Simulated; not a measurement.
### Question
MgS (rock salt, space group No. 225) is relaxed with DFT-LDA with PAW potentials. What lattice parameters of the conventional cell result?

### Answer
a = 5.129 Å.

### Question
Is it a metal or does it have a gap at this level?

### Answer
A gap of 2.65 eV, indirect.

Measured, for comparison: a (Å) 5.188 [static lattice; 0 K; as given in Tamar Goldzak, Xiao Wang, Hong-Zhou Ye et al., The Journal of Chemical Physics (2022), arXiv:2208.04865] against 5.129. The calculation is for a static lattice.

Space group Fm-3m (rock salt). The cell was relaxed with LDA under the symmetry of its start.

Potentials: the earlier of the program's two PAW sets. The files were generated under PBE; for other functionals the program regenerates the frozen cores, and for LDA and PBEsol the local potential too.
